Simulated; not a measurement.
**Data sheet: SiNi₂ (DFT)**

SiNi2:
Space group Pnma (No. 62); a = 4.9230 Å, b = 3.6958 Å, c = 7.0039 Å, α = 90.00°, β = 90.00°, γ = 90.00°

```
atom  site  symmetry       x       y       z
----  ----  --------  ------  ------  ------
Si      4c       .m.  0.2086  0.7500  0.1135
Ni      4c       .m.  0.4578  0.2500  0.2928
Ni      4c       .m.  0.1711  0.7500  0.4398
```

Space group Pnma (No. 62); conventional cell a = 4.923 Å, b = 3.696 Å, c = 7.004 Å, α = β = γ = 90.00°.

Method: PBEsol (plane waves, PAW). Structure relaxed to zero pressure with the same functional. Other levels are named where they apply.

### Cell and energy

```
Quantity                                                      Result
-----------------------------------------------------  -------------
Volume per atom                                             10.62 Å³
Density                                                   7.58 g/cm³
Formation energy from the elements (no fitted shifts)  -0.63 eV/atom
```

### Electronic structure

```
Property                                                                     Value
------------------------------------  --------------------------------------------
Electronic character                                             metallic (no gap)
Density of states at the Fermi level  0.53 states/eV per atom (mean over ±0.08 eV)
```

### Mechanics

```
Property                              Value
----------------------------------  -------
Bulk modulus (Birch–Murnaghan fit)  214 GPa
Pressure derivative B′                  5.1
```

### Phonons

```
Quantity                                       Result
-----------------------------  ----------------------
Highest zone-centre frequency                398 cm⁻¹
Zone-centre stability          no imaginary mode at Γ
```

Measured values beside these (the calculation is for a static lattice, so differences also hold thermal and zero-point effects unless the basis says static lattice):

| quantity | measured | PBEsol | basis and source |
|---|---|---|---|
| ΔH_f (eV/atom) | -0.52 | -0.63 | room temperature; 298 K; as given in Amanda Wang, Ryan Kingsbury, Matthew McDermott et al., Scientific Reports (2021), doi:10.1038/s41598-021-94550-5 |

Symmetry was held in the PBEsol relaxation. The run is not spin-polarised. As this level gives no gap, phonon frequencies hold no LO–TO term and depend on the k-mesh and smearing (Fermi–Dirac, 0.1 eV here). The references are the lowest solids computed at this level, not always the standard phases.

Potentials: the earlier of the program's two PAW sets. The files were generated under PBE; for other functionals the program regenerates the frozen cores, and for LDA and PBEsol the local potential too.
